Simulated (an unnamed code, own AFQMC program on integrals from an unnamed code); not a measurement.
**CHB+ (doublet): AFQMC on the coupled-cluster ladder, cc-pVDZ**

How near does AFQMC come to the top of the ladder for CHB+ (doublet)?

Method: cc-pVDZ, frozen cores; program: unnamed code, Gaussian basis, and an in-house AFQMC program on its integrals; all values are calculated.

To be run: PBE (unrestricted); r2SCAN (unrestricted); PBE0 (unrestricted); B3LYP (unrestricted); wB97M-V (unrestricted); B2PLYP (unrestricted); CCSD(T) on UHF; CCSDT(Q) on UHF; Phaseless AFQMC, CISD trial on UHF; Phaseless AFQMC, single-determinant trial on UHF; Free-projection AFQMC, CISD trial on UHF; Phaseless AFQMC, CISD trial on UHF.

3 further runs of the same task are left out: 3 that didn't finish.

### Step 1. The system

The geometry is a PBE0/def2-TZVP stationary point (not a proven minimum) of the parent state, kept for this charge and spin.

3 atoms, charge 1, spin multiplicity 2.

Atoms are counted from 1 here; the program's logs count them from 0.

Bond lengths: B1–C2 1.383 Å, C2–H3 1.083 Å. Angles: B1–C2–H3 134.1°.

### Step 2. PBE (unrestricted)

in.yaml

```yaml
crystal:
  periodic: [false, false, false]
  atoms:
    - {symbol: B, position_ang: [0.000000, 0.084416, 0.783587]}
    - {symbol: C, position_ang: [0.000000, -0.120961, -0.584032]}
    - {symbol: H, position_ang: [0.000000, 0.535945, -1.445249]}
basis:
  gaussian: {orbitals: cc-pVDZ}
total_charge: 1
magnetization: {spin_polarized: true, initial_magnetization: 1}
hamiltonian: {xc: {name: PBE}}
output: {orbitals: {seedname: orbitals}}
```

Started as:

```sh
$ dft run in.yaml --threads 1 --pin off --events-out ev --progress --plain --max-ram 1843MiB
```

Log:

```text
Functional definition: PBE
  name "PBE"
  cite "Perdew, Burke & Ernzerhof, Phys. Rev. Lett. 77, 3865 (1996) doi:10.1103/PhysRevLett.77.3865"
  parent pbe
  parameter kappa = 0.804
  parameter beta = 0.06672455060314922
  exchange = pbe_x(kappa = kappa, mu = beta*pi^2/3)
  correlation = pbe_c(beta = beta)
392 factors; their error is unknown
mean field evaluation 1: about -1692.7943 eV, gradient 5.1e1 eV
mean field evaluation 2: about -1595.8011 eV, gradient 1.0e2 eV
mean field evaluation 4: about -1702.1898 eV, gradient 2.7e1 eV
mean field evaluation 8: about -1710.1516 eV, gradient 5.2e0 eV
mean field evaluation 16: about -1710.5237 eV, gradient 1.3e-2 eV
mean field evaluation 32: about -1708.4886 eV, gradient 1.3e1 eV
mean field evaluation 64: about -1710.5057 eV, gradient 1.3e-4 eV
mean field evaluation 96: about -1710.5036 eV, gradient 4.9e-1 eV
mean field evaluation 128: about -1710.4823 eV, gradient 1.7e0 eV
mean field -1710.62767344 eV, -62.8644074940 hartree, gradient 1.7e-6 eV, S^2 1.653188; 11 other end points of the search recorded, 0 dependent functions left out
reference -1710.62769863 eV, -62.8644084194 hartree; 6, 5 occupied and 27, 28 virtual orbitals, 392 factors
Total energy: -1710.62769863 eV, -62.8644084194 hartree
```

It took 1.8 s on 1 thread of Intel Xeon 6975P-C (Granite Rapids), shared host; peak memory 0.26 GiB.

From the report: ⟨S²⟩ of the determinant 1.653 (pure doublet: 0.75). The determinant is far from a pure spin state, so its energy mixes those of several spin states (harmless only where they are near-degenerate, as at dissociation).

### Step 3. r2SCAN (unrestricted)

Changes to in.yaml since step 2:

```diff
@@ -10,3 +10,2 @@
 magnetization: {spin_polarized: true, initial_magnetization: 1}
-hamiltonian: {xc: {name: PBE}}
-output: {orbitals: {seedname: orbitals}}
+hamiltonian: {xc: {name: r2SCAN}}
```

The command is unchanged.

Log, cut to the lines that bear on the results:

```text
Functional definition: r2SCAN
  name "r2SCAN"
  cite "Furness, Kaplan, Ning, Perdew & Sun, J. Phys. Chem. Lett. 11, 8208 (2020) doi:10.1021/acs.jpclett.0c02405"
  cite "Furness, Kaplan, Ning, Perdew & Sun, J. Phys. Chem. Lett. 11, 9248 (2020) doi:10.1021/acs.jpclett.0c03077"
  parent r2scan
[...]
392 factors; their error is unknown
[...]
mean field -1712.36951986 eV, -62.9284191691 hartree, gradient 4.0e-6 eV, S^2 1.705288; 7 other end points of the search recorded, 0 dependent functions left out
reference -1712.36952828 eV, -62.9284194786 hartree; 6, 5 occupied and 27, 28 virtual orbitals, 392 factors
Total energy: -1712.36952828 eV, -62.9284194786 hartree
```

Run time: 2.3 s. Hardware: 1 thread of Intel Xeon 6975P-C (Granite Rapids), shared host; peak memory 0.26 GiB.

From the report: ⟨S²⟩ of the determinant 1.705 (pure doublet: 0.75). The determinant is far from a pure spin state, so its energy mixes those of several spin states (harmless only where they are near-degenerate, as at dissociation).

### Step 4. PBE0 (unrestricted)

Changes to in.yaml since step 3:

```diff
@@ -10,2 +10,3 @@
 magnetization: {spin_polarized: true, initial_magnetization: 1}
-hamiltonian: {xc: {name: r2SCAN}}
+hamiltonian: {xc: {name: PBE0}}
+output: {orbitals: {seedname: orbitals}}
```

The command is unchanged.

Log, cut to the lines that bear on the results:

```text
Functional definition: PBE0
  name "PBE0"
  cite "Adamo & Barone, J. Chem. Phys. 110, 6158 (1999) doi:10.1063/1.478522"
  cite "Perdew, Burke & Ernzerhof, Phys. Rev. Lett. 77, 3865 (1996) doi:10.1103/PhysRevLett.77.3865"
  parent pbe
[...]
310 factors; integrals over basis functions are off by at most 1.1e-3 eV
[...]
mean field -1711.04752051 eV, -62.8798365891 hartree, gradient 1.0e-6 eV, S^2 1.695447; 7 other end points of the search recorded, 0 dependent functions left out
reference -1711.04753960 eV, -62.8798372907 hartree; 6, 5 occupied and 27, 28 virtual orbitals, 310 factors
Total energy: -1711.04753960 eV, -62.8798372907 hartree
```

Wall time 1.1 s (1 thread of Intel Xeon 6975P-C (Granite Rapids), shared host); peak memory 0.26 GiB.

From the report: ⟨S²⟩ of the determinant 1.695 (pure doublet: 0.75). The determinant is far from a pure spin state, so its energy mixes those of several spin states (harmless only where they are near-degenerate, as at dissociation).

### Step 5. B3LYP (unrestricted)

Changes to in.yaml since step 4:

```diff
@@ -10,3 +10,2 @@
 magnetization: {spin_polarized: true, initial_magnetization: 1}
-hamiltonian: {xc: {name: PBE0}}
-output: {orbitals: {seedname: orbitals}}
+hamiltonian: {xc: {name: B3LYP}}
```

Launched as before.

Log, cut to the lines that bear on the results:

```text
Functional definition: B3LYP
  name "B3LYP"
  cite "Stephens, Devlin, Chabalowski & Frisch, J. Phys. Chem. 98, 11623 (1994) doi:10.1021/j100096a001"
  cite "Becke, Phys. Rev. A 38, 3098 (1988) doi:10.1103/PhysRevA.38.3098"
  cite "Lee, Yang & Parr, Phys. Rev. B 37, 785 (1988) doi:10.1103/PhysRevB.37.785"
  cite "Vosko, Wilk & Nusair, Can. J. Phys. 58, 1200 (1980) doi:10.1139/p80-159"
[...]
310 factors; integrals over basis functions are off by at most 1.1e-3 eV
[...]
mean field -1713.42658674 eV, -62.9672656605 hartree, gradient 5.2e-6 eV, S^2 1.677947; 7 other end points of the search recorded, 0 dependent functions left out
reference -1713.42674896 eV, -62.9672716220 hartree; 6, 5 occupied and 27, 28 virtual orbitals, 310 factors
Total energy: -1713.42674896 eV, -62.9672716220 hartree
```

It took 1.4 s on 1 thread of Intel Xeon 6975P-C (Granite Rapids), shared host; peak memory 0.26 GiB.

From the report: ⟨S²⟩ of the determinant 1.678 (pure doublet: 0.75). The determinant is far from a pure spin state, so its energy mixes those of several spin states (harmless only where they are near-degenerate, as at dissociation).

### Step 6. wB97M-V (unrestricted)

Changes to in.yaml since step 5:

```diff
@@ -10,2 +10,3 @@
 magnetization: {spin_polarized: true, initial_magnetization: 1}
-hamiltonian: {xc: {name: B3LYP}}
+hamiltonian: {xc: {name: wB97M-V}}
+output: {orbitals: {seedname: orbitals}}
```

Same command.

Log, cut to the lines that bear on the results:

```text
Functional definition: wB97M-V
  name "wB97M-V"
  cite "Mardirossian & Head-Gordon, J. Chem. Phys. 144, 214110 (2016) doi:10.1063/1.4952647"
  cite "Becke, J. Chem. Phys. 107, 8554 (1997) doi:10.1063/1.475007"
  cite "Vydrov & Van Voorhis, J. Chem. Phys. 133, 244103 (2010) doi:10.1063/1.3521275"
  # Of w^i u^j: cxij and so on, Table III.
[...]
  gx(w, u) = 1 - cx + cx01*u + cx10*w
  gss(w, u) = css00 + css04*u^4 + css10*w + css20*w^2 + css43*w^4*u^3
  gos(w, u) = cos00 + cos10*w + (cos20 + cos21*u)*w^2 + (cos60 + cos61*u)*w^6
[...]
      + integral(e_c_pw_mod_opposite_spin*gos(b97_w_opposite, b97_u_opposite)) + vv10(b, c)
310 factors; integrals over basis functions are off by at most 1.1e-3 eV
105 factors; integrals over basis functions are off by at most 5.4e-6 eV
[...]
mean field -1712.49398158 eV, -62.9329930529 hartree, gradient 2.6e-5 eV, S^2 1.676987; 7 other end points of the search recorded, 0 dependent functions left out
reference -1712.49400898 eV, -62.9329940598 hartree; 6, 5 occupied and 27, 28 virtual orbitals, 310 factors
Total energy: -1712.49400898 eV, -62.9329940598 hartree
```

It took 3.1 s on 1 thread of Intel Xeon 6975P-C (Granite Rapids), shared host; peak memory 0.26 GiB.

From the report: ⟨S²⟩ of the determinant 1.677 (pure doublet: 0.75). The determinant is far from a pure spin state, so its energy mixes those of several spin states (harmless only where they are near-degenerate, as at dissociation).

### Step 7. B2PLYP (unrestricted)

Changes to in.yaml since step 6:

```diff
@@ -10,3 +10,3 @@
 magnetization: {spin_polarized: true, initial_magnetization: 1}
-hamiltonian: {xc: {name: wB97M-V}}
-output: {orbitals: {seedname: orbitals}}
+hamiltonian: {xc: {name: B2PLYP}}
+correlation: {electrons: outside_noble_gas}
```

Same command.

Log, cut to the lines that bear on the results:

```text
Functional definition: B2PLYP
  name "B2PLYP"
  cite "Grimme, J. Chem. Phys. 124, 034108 (2006) doi:10.1063/1.2148954"
  cite "Becke, Phys. Rev. A 38, 3098 (1988) doi:10.1103/PhysRevA.38.3098"
  cite "Lee, Yang & Parr, Phys. Rev. B 37, 785 (1988) doi:10.1103/PhysRevB.37.785"
[...]
310 factors; integrals over basis functions are off by at most 1.1e-3 eV
[...]
mean field -1710.45323965 eV, -62.8579971704 hartree, gradient 2.9e-6 eV, S^2 1.716724; 8 other end points of the search recorded, 0 dependent functions left out
2 core orbitals not correlated: weight in the atoms' cores, before any rotation towards them, 1.000 or more for the frozen orbitals, at most 0.000 for the correlated occupied ones
reference -1710.45334283 eV, -62.8580009621 hartree; 4, 3 occupied and 27, 28 virtual orbitals, 310 factors
second order -3.65891277 eV of doubles, -0.00000000 eV of singles
Total energy: -1711.44124928 eV, -62.8943058545 hartree
```

It took 1.8 s on 1 thread of Intel Xeon 6975P-C (Granite Rapids), shared host; peak memory 0.26 GiB.

From the report: ⟨S²⟩ of the determinant 1.717 (pure doublet: 0.75). The determinant is far from a pure spin state, so its energy mixes those of several spin states (harmless only where they are near-degenerate, as at dissociation).

### Step 8. CCSD(T) on UHF

Changes to in.yaml since step 7:

```diff
@@ -10,3 +10,2 @@
 magnetization: {spin_polarized: true, initial_magnetization: 1}
-hamiltonian: {xc: {name: B2PLYP}}
-correlation: {electrons: outside_noble_gas}
+correlation: {method: ccsd_t, electrons: outside_noble_gas, hamiltonian_folder: ham}
```

The command is unchanged.

Log, cut to the lines that bear on the results:

```text
Functional definition: HF
  name "HF"
  cite "Fock, Z. Phys. 61, 126 (1930) doi:10.1007/BF01340294"
  parent pbe
[...]
310 factors; integrals over basis functions are off by at most 1.1e-3 eV
[...]
mean field -1704.54775585 eV, -62.6409746436 hartree, gradient 1.1e-6 eV, S^2 1.744506; 17 other end points of the search recorded, 0 dependent functions left out
determinant -1704.54775585 eV, -62.6409746436 hartree, with singles and doubles -1708.13171765 eV, -62.7726828103 hartree
determinant -1704.20991988 eV, -62.6285594007 hartree, with singles and doubles -1707.95832600 eV, -62.7663107849 hartree
determinant -1703.96968175 eV, -62.6197308122 hartree, with singles and doubles -1707.77438377 eV, -62.7595510325 hartree
determinant -1702.93603311 eV, -62.5817449252 hartree, with singles and doubles -1707.12529381 eV, -62.7356974163 hartree
[...]
determinant -1704.20991988 eV, -62.6285594007 hartree, with singles and doubles -1707.99335909 eV, -62.7675982271 hartree
determinant -1703.96968175 eV, -62.6197308122 hartree, with singles and doubles -1707.84952057 eV, -62.7623122591 hartree
determinant -1701.99081513 eV, -62.5470088052 hartree, with singles and doubles -1707.60985335 eV, -62.7535046510 hartree
2 core orbitals not correlated: weight in the atoms' cores, before any rotation towards them, 1.000 or more for the frozen orbitals, at most 0.000 for the correlated occupied ones
reference -1704.54775585 eV, -62.6409746436 hartree; 4, 3 occupied and 27, 28 virtual orbitals, 310 factors
second order -2.85120662 eV of doubles, -0.00000000 eV of singles
cycle   1  -3.60880985 eV  change   -3.0e-6 eV  update   3.0e-6
[...]
cycle   4  -3.60881770 eV  change   -1.9e-6 eV  update   1.3e-6
perturbative correction -0.13510442 eV, -0.0049649960 hartree
WARN: the results are in doubt because among natural orbitals full CI differs from the method by +0.333 eV
Total energy: -1708.29167797 eV, -62.7785612439 hartree
In doubt: among natural orbitals full CI differs from the method by +0.333 eV
```

Wall time 2.1 s (1 thread of Intel Xeon 6975P-C (Granite Rapids), shared host); peak memory 0.26 GiB.

From the report: ⟨S²⟩ of the determinant 1.745 (pure doublet: 0.75); correlation -3.7439 eV; T1 0.027; largest double amplitude 0.16. The determinant is far from a pure spin state, so its energy mixes those of several spin states (harmless only where they are near-degenerate, as at dissociation). Mind the lines of doubt at the end of the log.

This run also writes the integrals to the folder ham.

### Step 9. CCSDT(Q) on UHF

Changes to in.yaml since step 8:

```diff
@@ -10,2 +10,2 @@
 magnetization: {spin_polarized: true, initial_magnetization: 1}
-correlation: {method: ccsd_t, electrons: outside_noble_gas, hamiltonian_folder: ham}
+correlation: {method: ccsdt_q, electrons: outside_noble_gas}
```

Same command.

Log, cut to the lines that bear on the results:

```text
Functional definition: HF
  name "HF"
  cite "Fock, Z. Phys. 61, 126 (1930) doi:10.1007/BF01340294"
  parent pbe
[...]
591 factors; integrals over basis functions are off by at most 1.5e-7 eV
[...]
mean field -1704.54776970 eV, -62.6409751525 hartree, gradient 1.1e-6 eV, S^2 1.744506; 16 other end points of the search recorded, 0 dependent functions left out
determinant -1704.54776970 eV, -62.6409751525 hartree, with singles and doubles -1708.13172725 eV, -62.7726831633 hartree
determinant -1704.20993586 eV, -62.6285599878 hartree, with singles and doubles -1707.95833846 eV, -62.7663112427 hartree
determinant -1703.96969706 eV, -62.6197313750 hartree, with singles and doubles -1707.77439605 eV, -62.7595514838 hartree
determinant -1702.93604319 eV, -62.5817452958 hartree, with singles and doubles -1707.12530297 eV, -62.7356977530 hartree
[...]
determinant -1704.20993586 eV, -62.6285599878 hartree, with singles and doubles -1707.99337230 eV, -62.7675987125 hartree
determinant -1703.96969706 eV, -62.6197313750 hartree, with singles and doubles -1707.84953456 eV, -62.7623127730 hartree
determinant -1701.99082612 eV, -62.5470092092 hartree, with singles and doubles -1707.60986414 eV, -62.7535050475 hartree
2 core orbitals not correlated: weight in the atoms' cores, before any rotation towards them, 1.000 or more for the frozen orbitals, at most 0.000 for the correlated occupied ones
reference -1704.54776970 eV, -62.6409751525 hartree; 4, 3 occupied and 27, 28 virtual orbitals, 591 factors
second order -2.85120903 eV of doubles, -0.00000000 eV of singles
cycle   1  -3.32082167 eV  change   -4.7e-1 eV  update   5.9e-2
[...]
cycle  10  -4.01133477 eV  change    7.5e-8 eV  update   5.3e-8
perturbative correction -0.09249355 eV, -0.0033990754 hartree
WARN: the results are in doubt because among natural orbitals full CI differs from the method by +0.597 eV
Total energy: -1708.65159802 eV, -62.7917880615 hartree
In doubt: among natural orbitals full CI differs from the method by +0.597 eV
```

Run time: 14 s. Hardware: 1 thread of Intel Xeon 6975P-C (Granite Rapids), shared host; peak memory 0.26 GiB.

From the report: ⟨S²⟩ of the determinant 1.745 (pure doublet: 0.75); correlation -4.1038 eV; T1 0.059; largest double amplitude 0.78. The determinant is far from a pure spin state, so its energy mixes those of several spin states (harmless only where they are near-degenerate, as at dissociation). Mind the lines of doubt at the end of the log.

(Continued in part 2 of 2.)
